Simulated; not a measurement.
# How far a parabola holds: energy against volume of rock-salt AgBr

Results of PBE-D4 (PAW) for rock-salt AgBr. Numerical settings: plane-wave cutoff 520 eV, 10×10×10 k mesh, Fermi–Dirac smearing 0.01 eV, no spin polarisation, scalar-relativistic PAW data made under PBE. The cell has no free parameter but its volume, all volumes share cutoff and mesh, and the runs aren't spin-polarised. Energies are free energies at the run's smearing, counted from the lowest row; static lattice.

```csv
V (Å³/atom),E (meV/atom)
22.641,5.99
23.112,1.42
23.584,0.00
24.056,1.35
24.527,5.14
24.999,?
```

Using a parabola, estimate the missing E at V = 24.999 from the other rows, showing the fit.

With u = V - 23.6, the rows have u = -0.9590, -0.4880, -0.0160, 0.4560, 0.9270. Least squares gives E = -0.011 - 0.1748·u + 6.2640·u². Residuals (row less fit): 0.072, -0.146, 0.007, 0.138, -0.070; standard error 0.159 (degrees of freedom: 2). The fitted curve has its minimum at V = 23.6, where E = -0.01. Its curvature is d²E/dV² = 2 × 6.2640 meV/Å⁶, so B = V0·d²E/dV² × 0.1602 = 47.4 GPa. At the withheld row, u = 1.3990, so E = -0.011 - 0.1748 × 1.3990 + 6.2640 × 1.3990² = 12.004 meV/atom. The calculation gives 11.09 meV/atom, 0.914 meV/atom below the prediction (8.2 % of the range of E in the table). The row lies outside the fitted rows, so this is an extrapolation. From the scatter of the fitted rows alone, a prediction at this place has a standard error of 0.377 meV/atom, so the miss is 2.4 times that.

The residuals are curvature that a parabola lacks, not noise. A solid that stiffens under compression and softens on expansion lies above the parabola at the compressed end and under it at the expanded end, as this row does. A third-order Birch-Murnaghan fit to the whole scan has B0 = 47.1 GPa. Only scans are tabulated whose curvature falls smoothly with volume, and where the parabola meets the shown rows within 5 % of their range and misses the end by 0.1 meV or more.

Measured, for comparison: bulk modulus 43.8 GPa (195 K, no zero-point or thermal correction; as tabulated in Jochym and Parlinski (2001), arXiv:1301.6254). The computed bulk modulus, for a static lattice, lies above the one measured at 195 K; part of the difference is thermal, since such soft solids soften on warming.
